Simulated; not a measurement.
# BCl+ (doublet): correlated methods under varied settings at distance B1–Cl2 = 1.921 Å

What do other methods and options give for BCl+ (doublet) at this geometry, and how long do they take?

Computed with an electronic-structure code, Gaussian basis. Level: the settings change from run to run.

14 further runs of the same task are left out: 14 that didn't finish.

## (1) The system

The geometry derives from a PBE0/def2-TZVP stationary point (not a proven minimum). One bond is set to the value named and the two fragments are kept rigid.

2 atoms, charge 1, spin multiplicity 2.

Atoms are counted from 1 here; the program's logs count them from 0.

Bond lengths: B1–Cl2 1.921 Å.

## (2) CCSDT(Q)/B on UHF/6-31G

Input file in.yaml:

```yaml
crystal:
  periodic: [false, false, false]
  atoms:
    - {symbol: B, position_ang: [0.000000, 0.000000, 0.000000]}
    - {symbol: Cl, position_ang: [0.000000, 0.000000, 1.921000]}
basis:
  gaussian: {orbitals: 6-31G}
total_charge: 1
magnetization: {spin_polarized: true, initial_magnetization: 1}
correlation: {method: ccsdt_q_b, electrons: valence}
```

Run with:

```console
dft run in.yaml --threads 1 --pin off --events-out ev --progress --plain --max-ram 2393MiB
```

What it wrote (excerpt; [...] marks lines left out):

```text
Functional definition: HF
  name "HF"
  cite "Fock, Z. Phys. 61, 126 (1930) doi:10.1007/BF01340294"
  parent pbe
[...]
443 factors; integrals over basis functions are off by at most 1.2e-7 eV
[...]
mean field -13162.36119269 eV, -483.7078520626 hartree, gradient 3.9e-6 eV, S^2 0.777061; 6 other end points of the search recorded, 0 dependent functions left out
determinant -13162.36119269 eV, -483.7078520626 hartree, with singles and doubles -13164.91947412 eV, -483.8018671710 hartree
determinant -13160.54952698 eV, -483.6412745756 hartree, with singles and doubles -13163.12822457 eV, -483.7360399643 hartree
determinant -13159.25162166 eV, -483.5935774348 hartree, with singles and doubles -13160.58688240 eV, -483.6426473620 hartree
6 core orbitals not correlated: weight in the atoms' cores, before any rotation towards them, 1.000 or more for the frozen orbitals, at most 0.000 for the correlated occupied ones
reference -13162.36119269 eV, -483.7078520626 hartree; 5, 4 occupied and 11, 12 virtual orbitals, 443 factors
second order -2.03692115 eV of doubles, -0.00000000 eV of singles
cycle   1  -2.20683345 eV  change   -1.7e-1 eV  update   1.2e-1
[...]
cycle  20  -2.74843426 eV  change    5.6e-7 eV  update   6.5e-7
perturbative correction 0.00976079 eV, 0.0003587025 hartree
Total energy: -13165.09986616 eV, -483.8084964562 hartree
```

It took 8.5 s on 1 thread of AMD EPYC 7R43, shared host.

From the report: ⟨S²⟩ of the determinant 0.777 (pure doublet: 0.75); correlation -2.7387 eV; T1 0.043; largest double amplitude 0.08.

## (3) BCCD/6-31G

in.yaml, as its differences from that of step 2:

```diff
@@ -9,2 +9,5 @@
 magnetization: {spin_polarized: true, initial_magnetization: 1}
-correlation: {method: ccsdt_q_b, electrons: valence}
+hamiltonian: {xc: {name: PBE0}}
+correlation: {method: bccd, electrons: outside_noble_gas, diis_vectors: 1}
+scf: {omitted_lower_state_checks: [cluster_reference]}
+output: {forces: true}
```

Launched as before.

What it wrote (excerpt; [...] marks lines left out):

```text
Functional definition: PBE0
  name "PBE0"
  cite "Adamo & Barone, J. Chem. Phys. 110, 6158 (1999) doi:10.1063/1.478522"
  cite "Perdew, Burke & Ernzerhof, Phys. Rev. Lett. 77, 3865 (1996) doi:10.1103/PhysRevLett.77.3865"
  parent pbe
[...]
266 factors; integrals over basis functions are off by at most 1.9e-4 eV
[...]
mean field -13179.70710773 eV, -484.3453026828 hartree, gradient 4.6e-6 eV, S^2 0.762607; 0 other end points of the search recorded, 0 dependent functions left out
6 core orbitals not correlated: weight in the atoms' cores, before any rotation towards them, 1.000 or more for the frozen orbitals, at most 0.000 for the correlated occupied ones
reference -13162.00053973 eV, -483.6945983108 hartree; 5, 4 occupied and 11, 12 virtual orbitals, 266 factors
second order -2.56579428 eV of doubles, -0.22752682 eV of singles
cycle   1  -2.43006695 eV  change    3.4e-1 eV  update   1.5e-1
[...]
cycle  31  -2.79373135 eV  change    2.5e-6 eV  update   1.0e-6
[...]
Total energy: -13164.79427108 eV, -483.7972660441 hartree
Atom 0 at     0.000000     0.000000     0.000000 Å, force     0.000000     0.000000     3.400050 eV/Å
Atom 1 at     0.000000     0.000000     1.921000 Å, force     0.000000    -0.000000    -3.400050 eV/Å
Dipole moment:    -0.000000     0.000000    -1.028471 e Å
Checks for a lower state left out: cluster_reference
```

Wall time 2.8 s (1 thread of AMD EPYC 7R43, shared host).

From the report: ⟨S²⟩ of the determinant 0.763 (pure doublet: 0.75); correlation -2.7937 eV; largest double amplitude 0.07.

## (4) CASSCF(1,2)/6-31G

Input file in.yaml:

```yaml
crystal:
  periodic: [false, false, false]
  atoms:
    - {symbol: B, position_ang: [0.000000, 0.000000, 0.000000]}
    - {symbol: Cl, position_ang: [0.000000, 0.000000, 1.921000]}
basis:
  gaussian: {orbitals: 6-31G}
total_charge: 1
magnetization: {spin_polarized: false, initial_magnetization: 1}
correlation: {active_space: {window: {electrons: 1, orbitals: 2}}}
output: {forces: true}
```

Same command.

What it wrote (excerpt; [...] marks lines left out):

```text
Functional definition: HF
  name "HF"
  cite "Fock, Z. Phys. 61, 126 (1930) doi:10.1007/BF01340294"
  parent pbe
[...]
266 factors; integrals over basis functions are off by at most 1.9e-4 eV
[...]
mean field -13162.26094138 eV, -483.7041678950 hartree, gradient 2.1e-6 eV, S^2 0.750000; 5 other end points of the search recorded, 0 dependent functions left out
reference -13162.26094138 eV, -483.7041678950 hartree; 11, 10 occupied and 11, 12 virtual orbitals, 266 factors
state -13162.26094138 eV, -483.7041678950 hartree
[...]
Total energy: -13162.26094138 eV, -483.7041678950 hartree
Atom 0 at     0.000000     0.000000     0.000000 Å, force    -0.000000    -0.000000     4.343327 eV/Å
Atom 1 at     0.000000     0.000000     1.921000 Å, force     0.000000     0.000000    -4.343327 eV/Å
Dipole moment:     0.000000     0.000000    -1.248650 e Å
```

Run time: 1 s. Hardware: 1 thread of AMD EPYC 7R43, shared host.

From the report: 2 determinants; active occupations 1.00, 0.00. With so small a space the active step adds no correlation: the energy is the mean field's.

## (5) BCCD(T) on UHF/6-31++G**

Input file in.yaml:

```yaml
crystal:
  periodic: [false, false, false]
  atoms:
    - {symbol: B, position_ang: [0.000000, 0.000000, 0.000000]}
    - {symbol: Cl, position_ang: [0.000000, 0.000000, 1.921000]}
basis:
  gaussian: {orbitals: "6-31++G**"}
total_charge: 1
magnetization: {spin_polarized: true, initial_magnetization: 1}
correlation: {method: bccd_t, electrons: outside_noble_gas}
accuracy: high
scf: {lower_state_search: light}
output: {forces: true}
```

The command is unchanged.

What it wrote (excerpt; [...] marks lines left out):

```text
Functional definition: HF
  name "HF"
  cite "Fock, Z. Phys. 61, 126 (1930) doi:10.1007/BF01340294"
  parent pbe
[...]
718 factors; integrals over basis functions are off by at most 3.4e-9 eV
[...]
mean field -13163.24355399 eV, -483.7402782420 hartree, gradient 3.0e-8 eV, S^2 0.772064; 6 other end points of the search recorded, 0 dependent functions left out
determinant -13163.24355399 eV, -483.7402782420 hartree, with singles and doubles -13168.41971428 eV, -483.9304986242 hartree
determinant -13161.46381203 eV, -483.6748739315 hartree, with singles and doubles -13166.84069135 eV, -483.8724706020 hartree
determinant -13160.15214199 eV, -483.6266709465 hartree, with singles and doubles -13164.22493916 eV, -483.7763434820 hartree
6 core orbitals not correlated: weight in the atoms' cores, before any rotation towards them, 1.000 or more for the frozen orbitals, at most 0.000 for the correlated occupied ones
reference -13163.24355399 eV, -483.7402782420 hartree; 5, 4 occupied and 31, 32 virtual orbitals, 718 factors
second order -4.55354525 eV of doubles, -0.00000000 eV of singles
cycle   1  -5.12707353 eV  change   -9.7e-2 eV  update   2.8e-2
[...]
cycle  26  -5.14383353 eV  change   4.2e-11 eV  update  8.6e-10
perturbative correction -0.31053499 eV, -0.0114119504 hartree
[...]
Total energy: -13168.69792250 eV, -483.9407225879 hartree
Atom 0 at     0.000000     0.000000     0.000000 Å, force     0.000000    -0.000000     5.393852 eV/Å
Atom 1 at     0.000000     0.000000     1.921000 Å, force    -0.000000     0.000000    -5.393852 eV/Å
Dipole moment:    -0.000000     0.000000    -0.911437 e Å
```

It took 20 s on 1 thread of AMD EPYC 7R43, shared host.

From the report: ⟨S²⟩ of the determinant 0.772 (pure doublet: 0.75); correlation -5.4544 eV; largest double amplitude 0.05.

## (6) CCSDT/def2-mTZVP

Input file in.yaml:

```yaml
crystal:
  periodic: [false, false, false]
  atoms:
    - {symbol: B, position_ang: [0.000000, 0.000000, 0.000000]}
    - {symbol: Cl, position_ang: [0.000000, 0.000000, 1.921000]}
basis:
  gaussian: {orbitals: def2-mTZVP}
total_charge: 1
magnetization: {spin_polarized: true, initial_magnetization: 1}
hamiltonian: {xc: {name: PBE}}
correlation: {method: ccsdt, electrons: outside_noble_gas, diis_vectors: 2}
scf: {omitted_lower_state_checks: [cluster_reference]}
output: {forces: true}
```

The command is unchanged.

What it wrote (excerpt; [...] marks lines left out):

```text
Functional definition: PBE
  name "PBE"
  cite "Perdew, Burke & Ernzerhof, Phys. Rev. Lett. 77, 3865 (1996) doi:10.1103/PhysRevLett.77.3865"
  parent pbe
[...]
620 factors; integrals over basis functions are off by at most 2.5e-7 eV
[...]
mean field -13180.29669182 eV, -484.3669694984 hartree, gradient 8.4e-7 eV, S^2 0.762879; 0 other end points of the search recorded, 0 dependent functions left out
6 core orbitals not correlated: weight in the atoms' cores, before any rotation towards them, 1.000 or more for the frozen orbitals, at most 0.000 for the correlated occupied ones
reference -13163.28534280 eV, -483.7418139527 hartree; 5, 4 occupied and 30, 31 virtual orbitals, 620 factors
second order -5.55182494 eV of doubles, -0.45975059 eV of singles
cycle   1  -5.50572750 eV  change    4.7e-1 eV  update   1.6e-1
[...]
cycle  37  -6.25797826 eV  change    4.6e-7 eV  update   1.1e-6
[...]
Total energy: -13169.54332106 eV, -483.9717904119 hartree
Atom 0 at     0.000000     0.000000     0.000000 Å, force    -0.000000    -0.000000     5.173445 eV/Å
Atom 1 at     0.000000     0.000000     1.921000 Å, force    -0.000000     0.000000    -5.173445 eV/Å
Dipole moment:     0.000000    -0.000000    -0.916147 e Å
Checks for a lower state left out: cluster_reference
```

Wall time 88 s (1 thread of AMD EPYC 7R43, shared host); peak memory 0.65 GiB.

From the report: ⟨S²⟩ of the determinant 0.763 (pure doublet: 0.75); correlation -6.2580 eV; T1 0.017; largest double amplitude 0.06. The orbitals are Kohn-Sham ones, so correlation energy and T1 don't compare with those on Hartree-Fock orbitals.

## (7) The runs in one table

Where basis and cores are those of an earlier FCI/6-31G run (-13165.1005 eV), and the state is the same kind, the miss against it is given.

```tsv
level	correlated	functions	energy (eV)	from FCI (meV)	time
CCSDT(Q)/B on UHF/6-31G	valence	22	-13165.0999	0.6	8.5 s
BCCD/6-31G (on PBE0 orbitals)	outside noble gas	22	-13164.7943	306.2	2.8 s
CASSCF(1,2)/6-31G		22	-13162.2609	2839.5	1 s
BCCD(T) on UHF/6-31++G**	outside noble gas	42	-13168.6979		20 s
CCSDT/def2-mTZVP (on PBE orbitals)	outside noble gas	41	-13169.5433		88 s
```

## (8) Results

```
quantity                                     value
    runs                                         5
quickest                    CASSCF(1,2)/6-31G, 1 s
 slowest  CCSDT/def2-mTZVP (on PBE orbitals), 88 s
```

Total energies in different bases, with other cores or another treatment of relativity can't be set against each other. CCSDT/def2-mTZVP (on PBE orbitals) took 87 times as long as CASSCF(1,2)/6-31G; the jobs differ in more than the method. Among the correlated runs with a miss given, it spans +1 to +306 meV. Hartree-Fock, CASSCF and CASCI lack dynamic correlation by design. Cores frozen from Kohn-Sham orbitals shift the total energy.
